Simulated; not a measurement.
## In2O3: computed property card

In$_{2}$O$_{3}$:
```yaml
crystal:
  lattice:
    - [2.75386, 1.58994, 4.85412]
    - [-2.75386, 1.58994, 4.85412]
    - [0.00000, -3.17989, 4.85412]
  atoms:
    - { symbol: In, position: [0.14295, 0.14295, 0.14295] }
    - { symbol: In, position: [0.85705, 0.85705, 0.85705] }
    - { symbol: In, position: [0.35705, 0.35705, 0.35705] }
    - { symbol: In, position: [0.64295, 0.64295, 0.64295] }
    - { symbol: O, position: [0.54660, 0.25000, 0.95340] }
    - { symbol: O, position: [0.45340, 0.75000, 0.04660] }
    - { symbol: O, position: [0.95340, 0.54660, 0.25000] }
    - { symbol: O, position: [0.04660, 0.45340, 0.75000] }
    - { symbol: O, position: [0.25000, 0.95340, 0.54660] }
    - { symbol: O, position: [0.75000, 0.04660, 0.45340] }
```

Space group R-3c (No. 167), corundum; conventional cell a = b = 5.508 Å, c = 14.562 Å, α = β = 90.00°, γ = 120.00°.

Method: plane-wave PAW r²SCAN. Geometry: relaxed at this level of theory. Other levels are named where they apply.

### Cell and energy

* **Volume per atom**: 12.75 Å³
* **Density**: 7.23 g/cm³
* **Formation energy from the elements (no fitted shifts)**: -1.80 eV/atom

### Electronic structure

Band gap: 1.80 eV (indirect)
Valence-band maximum: on the Γ–S0 line, 54 % of the way from Γ (k = 0.000, 0.198, -0.198 in fractions of the reciprocal vectors)
Conduction-band minimum: at Γ
Smallest direct gap on the standard path: 1.84 eV
Electron effective mass: 0.19 mₑ (isotropic)
Electron effective mass with spin–orbit coupling: 0.19 mₑ (isotropic)
Hole effective mass: 0.70, 2.7, 16 mₑ (principal values)
Hole effective mass with spin–orbit coupling: 0.70, 2.7, 15 mₑ (principal values)
HSE06 gap on the r²SCAN cell: 2.73 eV
Gap with spin–orbit coupling: 1.80 eV

### Mechanics

- Bulk modulus (Birch–Murnaghan fit) = 1720 kbar
- Pressure derivative B′ = 4.0

### Charges

- Bader charges = In +1.95, O -1.30 e

Measured values beside these (the calculation is for a static lattice, so differences also hold thermal and zero-point effects unless the basis says static lattice):

| quantity | measured | r²SCAN | basis and source |
|---|---|---|---|
| gap (eV) | 3.02 | 1.80 (1.80 with spin–orbit coupling); HSE06 2.73 | optical gap; temperature not stated; as given in Jiangang He, Cesare Franchini, Journal of Physics Condensed Matter (2017), arXiv:1706.08159 |

The workflow started from a Materials Project entry (that database holds measured and hypothetical structures alike); the Crystallography Open Database files this formula in space group No. 167, but the cells were not matched. It is not the phase usual at ambient conditions (space group No. 206). Symmetry was held in the r²SCAN relaxation; whether a distortion lowers the energy is not shown. The references are the lowest solids computed at this level, not always the standard phases (solids in place of the gases). Scalar-relativistic: spin–orbit coupling is off unless named, which matters more the heavier the elements.

Potentials: the later of the program's two PAW sets.
